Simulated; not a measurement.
# SiNH (singlet): one geometry, many settings at distance N2–H3 = 1.561 Å

What do other methods and options give for SiNH (singlet) at this geometry, and how long do they take?

The runs use an electronic-structure code, Gaussian basis; the settings change from run to run.

16 further runs of the same task are left out: 12 that didn't finish, 4 set aside as unsound or not needed.

### Step 1. What is computed

The geometry derives from a PBE0/def2-TZVP stationary point (not a proven minimum). One bond is set to the value named and the two fragments are kept rigid.

3 atoms, charge 0, spin multiplicity 1.

Atoms are counted from 1 here; the program's logs count them from 0.

Bond lengths: Si1–N2 1.546 Å.

Geometry (Å):

```xyz
3
HNSi
Si    0.0000    0.0000   -1.5508
N     0.0000    0.0000   -0.0051
H     0.0000    0.0000    1.5559
```

### Step 2. MP2 on RHF/cc-pVDZ

Contents of in.yaml:

```yaml
crystal:
  periodic: [false, false, false]
  atoms:
    - {symbol: Si, position_ang: [0.000000, 0.000000, -1.550758]}
    - {symbol: N, position_ang: [0.000000, 0.000000, -0.005121]}
    - {symbol: H, position_ang: [0.000000, 0.000000, 1.555879]}
basis:
  gaussian: {orbitals: cc-pVDZ}
magnetization: {spin_polarized: false}
correlation: {method: mp2, electrons: all}
accuracy: high
```

The run is started by

```sh
dft run in.yaml --threads 1 --pin off --events-out ev --progress --plain --max-ram 2393MiB
```

Output:

```text
Functional definition: HF
  name "HF"
  cite "Fock, Z. Phys. 61, 126 (1930) doi:10.1007/BF01340294"
  parent pbe
  exchange = exact_x
  correlation = 0
723 factors; integrals over basis functions are off by at most 4.0e-9 eV
mean field evaluation 1: about -9352.0802 eV, gradient 3.8e1 eV
mean field evaluation 2: about -9352.0911 eV, gradient 3.8e1 eV
mean field evaluation 4: about -9355.5964 eV, gradient 2.5e0 eV
mean field evaluation 8: about -9355.6308 eV, gradient 2.5e-4 eV
mean field -9355.63083879 eV, -343.8130918513 hartree, gradient 2.3e-8 eV, S^2 0.000000; 0 other end points of the search recorded, 0 dependent functions left out; unrestricted orbitals would lower it
mean field evaluation 16: about -9355.5678 eV, gradient 4.1e0 eV
reference -9355.63083879 eV, -343.8130918513 hartree; 11, 11 occupied and 26, 26 virtual orbitals, 723 factors
second order -7.77503246 eV of doubles, -0.00000000 eV of singles
Total energy: -9363.40587126 eV, -344.0988190242 hartree
```

It took 0.39 s on 1 thread of Arm Neoverse V1, shared host.

### Step 3. CCSD(T) on RHF/6-31G

Changes to in.yaml since step 2:

```diff
@@ -7,5 +7,6 @@
 basis:
-  gaussian: {orbitals: cc-pVDZ}
+  gaussian: {orbitals: 6-31G}
 magnetization: {spin_polarized: false}
-correlation: {method: mp2, electrons: all}
-accuracy: high
+correlation: {method: ccsd_t, electrons: outside_noble_gas}
+scf: {lower_state_search: light}
+output: {forces: true}
```

The command is unchanged.

Output (excerpt; [...] marks lines left out):

```text
Functional definition: HF
  name "HF"
  cite "Fock, Z. Phys. 61, 126 (1930) doi:10.1007/BF01340294"
  parent pbe
[...]
305 factors; integrals over basis functions are off by at most 1.6e-4 eV
[...]
mean field -9353.70496090 eV, -343.7423171442 hartree, gradient 1.5e-6 eV, S^2 0.000000; 0 other end points of the search recorded, 0 dependent functions left out; unrestricted orbitals would lower it
6 core orbitals not correlated: weight in the atoms' cores, before any rotation towards them, 1.000 or more for the frozen orbitals, at most 0.000 for the correlated occupied ones
reference -9353.70496090 eV, -343.7423171442 hartree; 5, 5 occupied and 13, 13 virtual orbitals, 305 factors
second order -5.53562638 eV of doubles, -0.00000000 eV of singles
cycle   1  -5.06086323 eV  change    4.7e-1 eV  update   1.5e-1
[...]
cycle  12  -5.66029907 eV  change    4.8e-6 eV  update   1.5e-6
perturbative correction -0.29660711 eV, -0.0109001104 hartree
[...]
Total energy: -9359.66186708 eV, -343.9612294086 hartree
Atom 0 at     0.000000     0.000000    -1.550758 Å, force     0.000000    -0.000000    -4.666721 eV/Å
Atom 1 at     0.000000     0.000000    -0.005121 Å, force     0.000000     0.000000     9.703967 eV/Å
Atom 2 at     0.000000     0.000000     1.555879 Å, force     0.000000     0.000000    -5.037246 eV/Å
Dipole moment:    -0.000000    -0.000000     0.105346 e Å
```

Wall time 0.42 s (1 thread of Arm Neoverse V1, shared host).

From the report: correlation -5.9569 eV; T1 0.033; largest double amplitude 0.10.

### Step 4. BCCD/STO-3G

Contents of in.yaml:

```yaml
crystal:
  periodic: [false, false, false]
  atoms:
    - {symbol: Si, position_ang: [0.000000, 0.000000, -1.550758]}
    - {symbol: N, position_ang: [0.000000, 0.000000, -0.005121]}
    - {symbol: H, position_ang: [0.000000, 0.000000, 1.555879]}
basis:
  gaussian: {orbitals: STO-3G}
magnetization: {spin_polarized: true, initial_magnetization: 0}
hamiltonian: {xc: {name: PBE0}}
correlation: {method: bccd, electrons: outside_noble_gas}
scf: {lower_state_search: full}
output: {forces: true}
```

Launched as before.

Output (excerpt; [...] marks lines left out):

```text
Functional definition: PBE0
  name "PBE0"
  cite "Adamo & Barone, J. Chem. Phys. 110, 6158 (1999) doi:10.1063/1.478522"
  cite "Perdew, Burke & Ernzerhof, Phys. Rev. Lett. 77, 3865 (1996) doi:10.1103/PhysRevLett.77.3865"
  parent pbe
[...]
170 factors; integrals over basis functions are off by at most 3.6e-5 eV
[...]
mean field -9263.30141541 eV, -340.4200481250 hartree, gradient 3.5e-7 eV, S^2 0.000000; 0 other end points of the search recorded, 0 dependent functions left out
6 core orbitals not correlated: weight in the atoms' cores, before any rotation towards them, 1.000 or more for the frozen orbitals, at most 0.000 for the correlated occupied ones
reference -9243.95241316 eV, -339.7089854076 hartree; 5, 5 occupied and 4, 4 virtual orbitals, 170 factors
second order -4.96295556 eV of doubles, -0.12421516 eV of singles
cycle   1  -3.91658982 eV  change     1.1e0 eV  update   2.1e-1
[...]
cycle  13  -5.02942500 eV  change   -2.4e-6 eV  update   8.0e-7
WARN: the results are in doubt because among natural orbitals full CI differs from the method by -0.360 eV
[...]
Total energy: -9248.98183816 eV, -339.8938133673 hartree
Atom 0 at     0.000000     0.000000    -1.550758 Å, force    -0.000000     0.000000     0.460529 eV/Å
Atom 1 at     0.000000     0.000000    -0.005121 Å, force     0.000000     0.000000     5.423303 eV/Å
Atom 2 at     0.000000     0.000000     1.555879 Å, force     0.000000    -0.000000    -5.883832 eV/Å
Dipole moment:     0.000000    -0.000000     0.008123 e Å
In doubt: among natural orbitals full CI differs from the method by -0.360 eV
```

Run time: 1.1 s. Hardware: 1 thread of Arm Neoverse V1, shared host.

From the report: ⟨S²⟩ of the determinant 0.000 (pure singlet: 0.00); correlation -5.0294 eV; largest double amplitude 0.14. The program marks this result as in doubt; its last lines say why.

### Step 5. BCCD(T) on RHF/cc-pVDZ

Contents of in.yaml:

```yaml
crystal:
  periodic: [false, false, false]
  atoms:
    - {symbol: Si, position_ang: [0.000000, 0.000000, -1.550758]}
    - {symbol: N, position_ang: [0.000000, 0.000000, -0.005121]}
    - {symbol: H, position_ang: [0.000000, 0.000000, 1.555879]}
basis:
  gaussian: {orbitals: cc-pVDZ}
magnetization: {spin_polarized: false}
correlation: {method: bccd_t, electrons: outside_noble_gas}
scf: {lower_state_search: off}
```

Same command.

Output (excerpt; [...] marks lines left out):

```text
Functional definition: HF
  name "HF"
  cite "Fock, Z. Phys. 61, 126 (1930) doi:10.1007/BF01340294"
  parent pbe
[...]
368 factors; integrals over basis functions are off by at most 7.5e-4 eV
[...]
mean field -9355.63075597 eV, -343.8130888075 hartree, gradient 6.8e-7 eV, S^2 0.000000; 0 other end points of the search recorded, 0 dependent functions left out
6 core orbitals not correlated: weight in the atoms' cores, before any rotation towards them, 1.000 or more for the frozen orbitals, at most 0.000 for the correlated occupied ones
reference -9355.63075597 eV, -343.8130888075 hartree; 5, 5 occupied and 26, 26 virtual orbitals, 368 factors
second order -7.53668431 eV of doubles, -0.00000000 eV of singles
cycle   1  -7.31322607 eV  change    2.2e-1 eV  update   1.3e-1
[...]
cycle  11  -7.85612646 eV  change   -4.5e-6 eV  update   9.6e-6
perturbative correction -0.46433617 eV, -0.0170640396 hartree
Total energy: -9363.95121860 eV, -344.1188601695 hartree
Checks for a lower state left out: stability, starts, cluster_reference, orbital_swaps, neighbouring_geometries, increment
```

It took 0.36 s on 1 thread of Arm Neoverse V1, shared host.

From the report: correlation -8.3205 eV; largest double amplitude 0.10.

### Step 6. HF/def2-SVP

Contents of in.yaml:

```yaml
crystal:
  periodic: [false, false, false]
  atoms:
    - {symbol: Si, position_ang: [0.000000, 0.000000, -1.550758]}
    - {symbol: N, position_ang: [0.000000, 0.000000, -0.005121]}
    - {symbol: H, position_ang: [0.000000, 0.000000, 1.555879]}
basis:
  gaussian: {orbitals: def2-SVP}
magnetization: {spin_polarized: true, initial_magnetization: 0}
hamiltonian: {xc: hf}
scf: {lower_state_search: full}
output: {orbitals: {seedname: orbitals}}
```

Launched as before.

Output:

```text
Functional definition: HF
  name "HF"
  cite "Fock, Z. Phys. 61, 126 (1930) doi:10.1007/BF01340294"
  parent pbe
  exchange = exact_x
  correlation = 0
359 factors; integrals over basis functions are off by at most 1.9e-3 eV
mean field evaluation 1: about -9348.2919 eV, gradient 2.7e1 eV
mean field evaluation 2: about -9348.2993 eV, gradient 2.7e1 eV
mean field evaluation 4: about -9351.8314 eV, gradient 1.8e0 eV
mean field evaluation 8: about -9351.8672 eV, gradient 1.4e-1 eV
mean field evaluation 16: about -9351.9442 eV, gradient 7.4e-2 eV
mean field evaluation 32: about -9351.9044 eV, gradient 3.9e-1 eV
mean field evaluation 64: about -9351.9299 eV, gradient 3.5e-1 eV
mean field evaluation 96: about -9351.8672 eV, gradient 1.4e-1 eV
mean field evaluation 128: about -9342.3767 eV, gradient 3.1e1 eV
mean field -9351.94478260 eV, -343.6776317847 hartree, gradient 1.6e-5 eV, S^2 0.389206; 4 other end points of the search recorded, 0 dependent functions left out
reference -9351.94478260 eV, -343.6776317847 hartree; 11, 11 occupied and 26, 26 virtual orbitals, 359 factors
Total energy: -9351.94478260 eV, -343.6776317847 hartree
```

It took 0.66 s on 1 thread of Arm Neoverse V1, shared host.

From the report: ⟨S²⟩ of the determinant 0.389 (pure singlet: 0.00).

### Step 7. CCSDT/6-31G

Contents of in.yaml:

```yaml
crystal:
  periodic: [false, false, false]
  atoms:
    - {symbol: Si, position_ang: [0.000000, 0.000000, -1.550758]}
    - {symbol: N, position_ang: [0.000000, 0.000000, -0.005121]}
    - {symbol: H, position_ang: [0.000000, 0.000000, 1.555879]}
basis:
  gaussian: {orbitals: 6-31G}
magnetization: {spin_polarized: true, initial_magnetization: 0}
hamiltonian: {xc: {name: PBE0}, pseudopotentials: {relativity: none}}
correlation: {method: ccsdt, electrons: all}
scf: {lower_state_search: light}
output: {forces: true}
```

Launched as before.

Output (excerpt; [...] marks lines left out):

```text
Functional definition: PBE0
  name "PBE0"
  cite "Adamo & Barone, J. Chem. Phys. 110, 6158 (1999) doi:10.1063/1.478522"
  cite "Perdew, Burke & Ernzerhof, Phys. Rev. Lett. 77, 3865 (1996) doi:10.1103/PhysRevLett.77.3865"
  parent pbe
[...]
505 factors; integrals over basis functions are off by at most 6.2e-8 eV
[...]
mean field -9373.42970639 eV, -344.4671881708 hartree, gradient 4.7e-6 eV, S^2 0.000000; 0 other end points of the search recorded, 0 dependent functions left out
reference -9353.40547879 eV, -343.7313113798 hartree; 11, 11 occupied and 13, 13 virtual orbitals, 505 factors
second order -6.19291386 eV of doubles, -0.24281919 eV of singles
cycle   1  -5.40076600 eV  change     1.0e0 eV  update   1.7e-1
[...]
cycle  16  -6.37911254 eV  change    1.2e-6 eV  update   5.5e-7
[...]
Total energy: -9359.78459133 eV, -343.9657394416 hartree
Atom 0 at     0.000000     0.000000    -1.550758 Å, force     0.000000     0.000000    -4.622435 eV/Å
Atom 1 at     0.000000     0.000000    -0.005121 Å, force    -0.000000    -0.000000     9.687226 eV/Å
Atom 2 at     0.000000     0.000000     1.555879 Å, force    -0.000000     0.000000    -5.064792 eV/Å
Dipole moment:     0.000000    -0.000000     0.105671 e Å
```

It took 43 s on 1 thread of Arm Neoverse V1, shared host; peak memory 0.74 GiB.

From the report: ⟨S²⟩ of the determinant 0.000 (pure singlet: 0.00); correlation -6.3791 eV; T1 0.008; largest double amplitude 0.11. The orbitals are Kohn-Sham ones, so correlation energy and T1 don't compare with those on Hartree-Fock orbitals.

### Step 8. All runs side by side

Where basis and cores are those of an earlier FCI/6-31G run (-9359.7030 eV), and the state is the same kind, the miss against it is given. † marks a result that the program doubts.

```
                           level         correlated  functions  energy (eV)  from FCI (meV)    time
              MP2 on RHF/cc-pVDZ                all         37   -9363.4059                  0.39 s
            CCSD(T) on RHF/6-31G  outside noble gas         24   -9359.6619            41.2  0.42 s
BCCD/STO-3G (on PBE0 orbitals) †  outside noble gas         15   -9248.9818                   1.1 s
          BCCD(T) on RHF/cc-pVDZ  outside noble gas         37   -9363.9512                  0.36 s
                     HF/def2-SVP                            37   -9351.9448                  0.66 s
  CCSDT/6-31G (on PBE0 orbitals)                all         24   -9359.7846                    43 s
```

### Step 9. Summary of results

| quantity | value |
| --- | --- |
| runs | 6 |
| quickest | BCCD(T) on RHF/cc-pVDZ, 0.36 s |
| slowest | CCSDT/6-31G (on PBE0 orbitals), 43 s |

Total energies in different bases, with other cores or another treatment of relativity can't be set against each other. CCSDT/6-31G (on PBE0 orbitals) took 118 times as long as BCCD(T) on RHF/cc-pVDZ; the jobs differ in more than the method.
